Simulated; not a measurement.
# BCl+ (doublet): correlated methods under varied settings at distance B1–Cl2 = 2.950 Å

Aim: run BCl+ (doublet) at one geometry under a spread of methods and options, and see what each costs and gives.

Computed with an electronic-structure code, Gaussian basis. Level: the settings change from run to run.

14 further runs of the same task are left out: 14 that didn't finish.

**1. The system**

The geometry derives from a PBE0/def2-TZVP stationary point (not a proven minimum). One bond is set to the value named and the two fragments are kept rigid.

2 atoms, charge 1, spin multiplicity 2.

Atoms are counted from 1 here; the program's logs count them from 0.

No contacts short enough for the rule that draws bonds.

**2. NEVPT2(9,6)/6-31G**

in.yaml reads:

```yaml
crystal:
  periodic: [false, false, false]
  atoms:
    - {symbol: B, position_ang: [0.000000, 0.000000, 0.000000]}
    - {symbol: Cl, position_ang: [0.000000, 0.000000, 2.950000]}
basis:
  gaussian: {orbitals: 6-31G}
total_charge: 1
magnetization: {spin_polarized: false, initial_magnetization: 1}
correlation: {method: sc_nevpt2, electrons: all, active_space: {window: {electrons: 9, orbitals: 6}}}
output: {forces: true}
```

Started as:

```bash
$ dft run in.yaml --threads 1 --pin off --events-out ev --progress --plain --max-ram 2393MiB
```

Log:

```text
Functional definition: HF
  name "HF"
  cite "Fock, Z. Phys. 61, 126 (1930) doi:10.1007/BF01340294"
  parent pbe
  exchange = exact_x
  correlation = 0
266 factors; integrals over basis functions are off by at most 2.7e-4 eV
mean field evaluation 1: about -13149.6475 eV, gradient 3.2e1 eV
mean field evaluation 2: about -13149.6747 eV, gradient 3.1e1 eV
mean field evaluation 4: about -13159.7548 eV, gradient 2.0e1 eV
mean field evaluation 8: about -13161.7154 eV, gradient 5.8e-1 eV
mean field evaluation 16: about -13149.6475 eV, gradient 3.2e1 eV
mean field evaluation 32: about -13161.7239 eV, gradient 4.6e-2 eV
mean field evaluation 64: about -13161.6767 eV, gradient 3.2e0 eV
mean field evaluation 96: about -13161.7109 eV, gradient 8.8e-1 eV
mean field evaluation 128: about -13161.7106 eV, gradient 5.6e-1 eV
mean field -13161.72391653 eV, -483.6844325956 hartree, gradient 4.9e-6 eV, S^2 0.750000; 9 other end points of the search recorded, 0 dependent functions left out
reference -13161.72391653 eV, -483.6844325956 hartree; 11, 10 occupied and 11, 12 virtual orbitals, 266 factors
state -13162.34491339 eV, -483.7072538091 hartree
state -13162.34491339 eV, -483.7072538091 hartree; corrected -13163.39998157 eV, -483.7460268497 hartree
the calculation of the forces begins
Total energy: -13163.39998157 eV, -483.7460268497 hartree
Atom 0 at     0.000000     0.000000     0.000000 Å, force     0.000000     0.000000     0.152899 eV/Å
Atom 1 at     0.000000     0.000000     2.950000 Å, force    -0.000000     0.000000    -0.152899 eV/Å
Dipole moment:    -0.000000    -0.000000    -1.952036 e Å
```

Run time: 0.88 s. Hardware: 1 thread of AMD EPYC 7R43, shared host.

From the report: 28 determinants; active occupations 2.00, 2.00, 2.00, 1.92, 1.00, 0.08.

**3. MP2 on ROHF/6-31++G****

in.yaml reads:

```yaml
crystal:
  periodic: [false, false, false]
  atoms:
    - {symbol: B, position_ang: [0.000000, 0.000000, 0.000000]}
    - {symbol: Cl, position_ang: [0.000000, 0.000000, 2.950000]}
basis:
  gaussian: {orbitals: "6-31++G**"}
total_charge: 1
magnetization: {spin_polarized: false, initial_magnetization: 1}
correlation: {method: mp2, electrons: outside_noble_gas}
scf: {lower_state_search: off}
```

The command is unchanged.

Log:

```text
Functional definition: HF
  name "HF"
  cite "Fock, Z. Phys. 61, 126 (1930) doi:10.1007/BF01340294"
  parent pbe
  exchange = exact_x
  correlation = 0
these checks for a lower state are left out or cut short: stability, starts, cluster_reference, orbital_swaps, neighbouring_geometries, increment
356 factors; integrals over basis functions are off by at most 6.1e-4 eV
mean field evaluation 1: about -13151.7290 eV, gradient 3.1e1 eV
mean field evaluation 2: about -13151.7372 eV, gradient 3.1e1 eV
mean field evaluation 4: about -13159.1656 eV, gradient 2.3e1 eV
mean field evaluation 8: about -13161.8249 eV, gradient 5.0e-1 eV
mean field evaluation 16: about -13161.8298 eV, gradient 3.8e-6 eV
mean field -13161.82980651 eV, -483.6883239805 hartree, gradient 3.8e-6 eV, S^2 0.750000; 0 other end points of the search recorded, 0 dependent functions left out
6 core orbitals not correlated: weight in the atoms' cores, before any rotation towards them, 1.000 or more for the frozen orbitals, at most 0.000 for the correlated occupied ones
reference -13161.82980651 eV, -483.6883239805 hartree; 5, 4 occupied and 31, 32 virtual orbitals, 356 factors
second order -3.94982197 eV of doubles, -0.07454379 eV of singles
Total energy: -13165.85417226 eV, -483.8362166942 hartree
Checks for a lower state left out: stability, starts, cluster_reference, orbital_swaps, neighbouring_geometries, increment
```

Run time: 0.27 s. Hardware: 1 thread of AMD EPYC 7R43, shared host.

**4. CISD/cc-pVTZ**

in.yaml reads:

```yaml
crystal:
  periodic: [false, false, false]
  atoms:
    - {symbol: B, position_ang: [0.000000, 0.000000, 0.000000]}
    - {symbol: Cl, position_ang: [0.000000, 0.000000, 2.950000]}
basis:
  gaussian: {orbitals: cc-pVTZ}
total_charge: 1
magnetization: {spin_polarized: false, initial_magnetization: 1}
correlation: {active_space: {ras: {orbitals: [4, 1, 53], electrons: 9, max_holes: 2, max_particles: 2}, fixed_orbitals: true}}
output: {forces: true}
```

Launched as before.

Log:

```text
Functional definition: HF
  name "HF"
  cite "Fock, Z. Phys. 61, 126 (1930) doi:10.1007/BF01340294"
  parent pbe
  exchange = exact_x
  correlation = 0
371 factors; integrals over basis functions are off by at most 1.3e-3 eV
mean field evaluation 1: about -13151.9448 eV, gradient 3.4e1 eV
mean field evaluation 2: about -13151.9461 eV, gradient 3.4e1 eV
mean field evaluation 4: about -13161.1044 eV, gradient 2.1e1 eV
mean field evaluation 8: about -13162.9176 eV, gradient 1.2e-1 eV
mean field evaluation 16: about -13151.9448 eV, gradient 3.4e1 eV
mean field evaluation 32: about -13162.9181 eV, gradient 1.4e-6 eV
mean field evaluation 64: about -13162.8080 eV, gradient 8.6e-1 eV
mean field evaluation 96: about -13162.5054 eV, gradient 2.1e-5 eV
mean field -13162.91809099 eV, -483.7283176975 hartree, gradient 2.2e-6 eV, S^2 0.750000; 9 other end points of the search recorded, 0 dependent functions left out
reference -13162.91809099 eV, -483.7283176975 hartree; 11, 10 occupied and 53, 54 virtual orbitals, 371 factors
state -13169.12911961 eV, -483.9565687894 hartree
the calculation of the forces begins
Total energy: -13169.12911961 eV, -483.9565687894 hartree
Atom 0 at     0.000000     0.000000     0.000000 Å, force    -0.000000     0.000000     0.446932 eV/Å
Atom 1 at     0.000000     0.000000     2.950000 Å, force     0.000000    -0.000000    -0.446932 eV/Å
Dipole moment:    -0.000000    -0.000000    -1.826694 e Å
```

Wall time 11 s (1 thread of AMD EPYC 7R43, shared host); peak memory 0.47 GiB.

From the report: 31,730 determinants.

**5. All runs side by side**

| level | correlated | functions | energy (eV) | time |
| --- | --- | --- | --- | --- |
| NEVPT2(9,6)/6-31G | all | 22 | -13163.4000 | 0.88 s |
| MP2 on ROHF/6-31++G** | outside noble gas | 42 | -13165.8542 | 0.27 s |
| CISD/cc-pVTZ | outside noble gas | 64 | -13169.1291 | 11 s |

**6. Outcome**

| quantity | value |
| --- | --- |
| runs | 3 |
| quickest | MP2 on ROHF/6-31++G**, 0.27 s |
| slowest | CISD/cc-pVTZ, 11 s |

What this shows: Total energies in different bases, with other cores or another treatment of relativity can't be set against each other. CISD/cc-pVTZ took 39 times as long as MP2 on ROHF/6-31++G**; the jobs differ in more than the method.
